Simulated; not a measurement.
# CO (singlet): trial inputs and their diagnosis at distance O1–C2 = 2.087 Å

2 inputs are run for CO (singlet) as typed; the log has to tell whether the result can be used and what must change.

Method: the settings change from run to run; program: unnamed code, Gaussian basis.

22 further runs of the same task are left out: 15 that didn't finish, 7 set aside as unsound or not needed.

## (1) The system

The geometry derives from a PBE0/def2-TZVP stationary point (not a proven minimum). One bond is set to the value named and the two fragments are kept rigid.

2 atoms, charge 0, spin multiplicity 1.

Atoms are counted from 1 here; the program's logs count them from 0.

No contacts short enough for the rule that draws bonds.

## (2) Attempt 1

The input, in.yaml:

```yaml
crystal:
  periodic: [false, false, false]
  atoms:
    - {symbol: O, position_ang: [0.000000, 0.000000, 0.000000]}
    - {symbol: C, position_ang: [0.000000, 0.000000, 2.087000]}
basis:
  gaussian: {orbitals: 6-31G}
correlation: {active_space: {window: {electrons: 2, orbitals: 2}, states: [{multiplicity: 1, irrep: T2g, weights: [1]}]}}
```

The run is started by

```bash
$ dft run in.yaml --threads 1 --pin off --events-out ev --progress --plain --max-ram 2393MiB
```

Output:

```text
Functional definition: HF
  name "HF"
  cite "Fock, Z. Phys. 61, 126 (1930) doi:10.1007/BF01340294"
  parent pbe
  exchange = exact_x
  correlation = 0
335 factors; integrals over basis functions are off by at most 3.3e-8 eV
mean field evaluation 1: about -3036.3416 eV, gradient 6.8e1 eV
mean field evaluation 2: about -3036.3425 eV, gradient 6.8e1 eV
mean field evaluation 4: about -3051.9186 eV, gradient 2.3e1 eV
mean field evaluation 8: about -3055.9124 eV, gradient 9.9e-1 eV
mean field evaluation 16: about -3055.9255 eV, gradient 1.2e-6 eV
mean field evaluation 32: about -3054.8810 eV, gradient 1.7e-1 eV
mean field evaluation 64: about -3054.7984 eV, gradient 9.2e0 eV
mean field evaluation 96: about -3053.8561 eV, gradient 1.3e0 eV
mean field evaluation 128: about -3055.9251 eV, gradient 2.6e-1 eV
mean field -3055.92554005 eV, -112.3031922160 hartree, gradient 1.3e-6 eV, S^2 0.000000; 10 other end points of the search recorded, 0 dependent functions left out
reference -3055.92554005 eV, -112.3031922160 hartree; 7, 7 occupied and 11, 11 virtual orbitals, 335 factors
Error: the irrep T2g is not accepted for these orbitals, which take A1, B1, B2, A2, or 1 to 4
```

It took 0.18 s on 1 thread of Arm Neoverse V2, shared host.

Diagnosis: The run stopped with an error. The symmetry label isn't in the molecule's group. Cure: name an irrep that the log lists.

## (3) Attempt 2

The input, in.yaml:

```yaml
crystal:
  periodic: [false, false, false]
  atoms:
    - {symbol: O, position_ang: [0.000000, 0.000000, 0.000000]}
    - {symbol: C, position_ang: [0.000000, 0.000000, 2.087000]}
basis:
  gaussian: {orbitals: 6-31G, fitting: {mean_field: def2-universal-jkfit}}
correlation: {method: fic_mrcisd_q, electrons: outside_noble_gas, active_space: {window: {electrons: 2, orbitals: 2}, places: [1, 2]}}
scf: {lower_state_search: light}
```

Same command.

Output:

```text
Error: invalid value for `correlation.active_space`: name one of window, places and ras
```

It took 0.03 s on 1 thread of Arm Neoverse V2, shared host.

**Diagnosis.** The run was refused. The active space is defined twice. To mend it, keep one definition.

## (4) How the runs ended

```
attempt                level                ended                                             cause    time
      1    CASSCF(2,2)/6-31G  stopped by an error  the symmetry label isn't in the molecule's group  0.18 s
      2  MRCISD+Q(2,2)/6-31G              refused                 the active space is defined twice  0.03 s
```

1 stopped by an error, 1 refused.
